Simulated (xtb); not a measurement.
xtb input (GFN2-xTB):

```bash
xtb mol.xyz --gfn 2 --ohess tight --chrg 0 --uhf 0
```
mol.xyz:
```
2

Cl    -0.00570220    -0.01433784     0.66233331
H      0.00770866    -0.03592841    -0.61367822
```

Output:

```
-----------------------------------------------------------
     |                   =====================                   |
     |                           x T B                           |
     |                   =====================                   |
     |                         S. Grimme                         |
     |          Mulliken Center for Theoretical Chemistry        |
     |                    University of Bonn                     |
      -----------------------------------------------------------

   xtb is free software: you can redistribute it and/or modify it under
   the terms of the GNU Lesser General Public License as published by
   the Free Software Foundation, either version 3 of the License, or
   (at your option) any later version.

   xtb is distributed in the hope that it will be useful,
   but WITHOUT ANY WARRANTY; without even the implied warranty of
   MERCHANTABILITY or FITNESS FOR A PARTICULAR PURPOSE.  See the
   GNU Lesser General Public License for more details.

   Cite this work as:
   * C. Bannwarth, E. Caldeweyher, S. Ehlert, A. Hansen, P. Pracht,
     J. Seibert, S. Spicher, S. Grimme, WIREs Comput. Mol. Sci., 2020, 11,
     e01493. DOI: 10.1002/wcms.1493

   for GFN2-xTB:
   * C. Bannwarth, S. Ehlert and S. Grimme., J. Chem. Theory Comput., 2019,
     15, 1652-1671. DOI: 10.1021/acs.jctc.8b01176
   for GFN1-xTB:
   * S. Grimme, C. Bannwarth, P. Shushkov, J. Chem. Theory Comput., 2017,
     13, 1989-2009. DOI: 10.1021/acs.jctc.7b00118
   for GFN0-xTB:
   * P. Pracht, E. Caldeweyher, S. Ehlert, S. Grimme, ChemRxiv, 2019, preprint.
     DOI: 10.26434/chemrxiv.8326202.v1
   for GFN-FF:
   * S. Spicher and S. Grimme, Angew. Chem. Int. Ed., 2020, 59, 15665-15673.
     DOI: 10.1002/anie.202004239

   for ALPB and GBSA implicit solvation:
   * S. Ehlert, M. Stahn, S. Spicher, S. Grimme, J. Chem. Theory Comput.,
     2021, 17, 4250-4261. DOI: 10.1021/acs.jctc.1c00471

   for ddCOSMO and CPCM-X implicit solvation:
   * M. Stahn, S. Ehlert, S. Grimme, J. Phys. Chem. A,
     2023, XX, XXXX-XXXX. DOI: 10.1021/acs.jpca.3c04382

   for DFT-D4:
   * E. Caldeweyher, C. Bannwarth and S. Grimme, J. Chem. Phys., 2017,
     147, 034112. DOI: 10.1063/1.4993215
   * E. Caldeweyher, S. Ehlert, A. Hansen, H. Neugebauer, S. Spicher,
     C. Bannwarth and S. Grimme, J. Chem. Phys., 2019, 150, 154122.
     DOI: 10.1063/1.5090222
   * E. Caldeweyher, J.-M. Mewes, S. Ehlert and S. Grimme, Phys. Chem. Chem. Phys.
     2020, 22, 8499-8512. DOI: 10.1039/D0CP00502A

   for sTDA-xTB:
   * S. Grimme and C. Bannwarth, J. Chem. Phys., 2016, 145, 054103.
     DOI: 10.1063/1.4959605

   in the mass-spec context:
   * V. Asgeirsson, C. Bauer and S. Grimme, Chem. Sci., 2017, 8, 4879.
[...]
Topologies differ in total number of bonds
Writing topology from bond orders to xtbtopo.mol

molecular dipole:
                 x           y           z       tot (Debye)
 q only:        0.008      -0.014      -0.799
   full:        0.004      -0.007      -0.415       1.054
molecular quadrupole (traceless):
                xx          xy          yy          xz          yz          zz
 q only:        0.036      -0.001       0.038      -0.002       0.056      -0.074
  q+dip:       -0.605      -0.001      -0.604      -0.021       0.061       1.209
   full:       -0.865      -0.001      -0.863      -0.029       0.074       1.728

           -------------------------------------------------
          |                Geometry Summary                 |
           -------------------------------------------------

      molecular mass/u    :       36.4608783
   center of mass at/Å    :       -0.0053294      -0.0149336       0.6270588
  moments of inertia/u·Å² :        0.4093207E-18   0.1596400E+01   0.1596400E+01
Molecule has the following symmetry elements: (Cinf) (sigma)
It seems to be the Cinfv point group
rotational constants/cm⁻¹ :        0.4118441E+20   0.1055978E+02   0.1055978E+02

 * 1 selected distances

     #   Z          #   Z                                           value/Å
     0   0          0   0                                         0.0000000 (max)

 * 0 distinct bonds (by element types)

   Z      Z             #   av. dist./Å        max./Å        min./Å

           -------------------------------------------------
          |               Frequency Printout                |
           -------------------------------------------------
 vibrational frequencies (cm⁻¹)
eigval :        0.00     0.00     0.00     0.00     0.00  2517.34
 reduced masses (amu)
   1:  1.96   2:  1.96   3: 34.50   4: 34.50   5: 34.50   6:  1.96
 IR intensities (km·mol⁻¹)
   1: 29.43   2: 29.43   3:  0.00   4:  0.00   5:  0.00   6:148.25
 Raman intensities (Ä⁴*amu⁻¹)
   1:  0.00   2:  0.00   3:  0.00   4:  0.00   5:  0.00   6:  0.00
 output can be read by thermo (or use thermo option).
 writing <g98.out> molden fake output.
 recommended (thermochemical) frequency scaling factor: 1.0
           -------------------------------------------------
          |             Thermodynamic Functions             |
           -------------------------------------------------

cin symmetry found (for desy threshold:  0.10E+00) used in thermo

          ...................................................
          :                      SETUP                      :
          :.................................................:
          :  # frequencies                           1      :
          :  # imaginary freq.                       0      :
          :  linear?                              true      :
          :  only rotor calc.                    false      :
          :  symmetry                              cin      :
          :  rotational number                       1      :
          :  scaling factor                  1.0000000      :
          :  rotor cutoff                   50.0000000 cm⁻¹ :
          :  imag. cutoff                  -20.0000000 cm⁻¹ :
          :.................................................:

    mode    ω/cm⁻¹     T·S(HO)/kcal·mol⁻¹    T·S(FR)/kcal·mol⁻¹   T·S(vib)
   ------------------------------------------------------------------------
   ------------------------------------------------------------------------

   temp. (K)  partition function   enthalpy   heat capacity  entropy
                                   cal/mol     cal/K/mol   cal/K/mol   J/K/mol
 298.15  VIB   1.00                    0.038      0.002      0.000
         ROT   19.6                  592.502      1.987      7.903
         INT   19.6                  592.540      1.989      7.903
         TR   0.213E+27             1481.254      4.968     36.694
         TOT                        2073.7936     6.9570    44.5969   186.5935

       T/K    H(0)-H(T)+PV         H(T)/Eh          T*S/Eh         G(T)/Eh
   ------------------------------------------------------------------------
    298.15    0.330480E-02    0.903973E-02    0.211894E-01   -0.121497E-01
   ------------------------------------------------------------------------

         :::::::::::::::::::::::::::::::::::::::::::::::::::::
         ::                  THERMODYNAMIC                  ::
         :::::::::::::::::::::::::::::::::::::::::::::::::::::
         :: total free energy          -5.064962974499 Eh   ::
         ::.................................................::
         :: total energy               -5.052813269658 Eh   ::
         :: zero point energy           0.005734929671 Eh   ::
         :: G(RRHO) w/o ZPVE           -0.017884634512 Eh   ::
         :: G(RRHO) contrib.           -0.012149704840 Eh   ::
         :::::::::::::::::::::::::::::::::::::::::::::::::::::

optimized geometry written to: xtbopt.xyz

           -------------------------------------------------
          | TOTAL ENERGY               -5.052813269658 Eh   |
          | TOTAL ENTHALPY             -5.043773539470 Eh   |
          | TOTAL FREE ENERGY          -5.064962974499 Eh   |
Note: The following floating-point exceptions are signalling: IEEE_UNDERFLOW_FLAG IEEE_DENORMAL
normal termination of xtb
          | GRADIENT NORM               0.000474063613 Eh/α |
          | HOMO-LUMO GAP               9.185784014027 eV   |
           -------------------------------------------------

------------------------------------------------------------------------
------------------------------------------------------------------------
 total:
 SCF:
 ANC optimizer:
 analytical hessian:
```
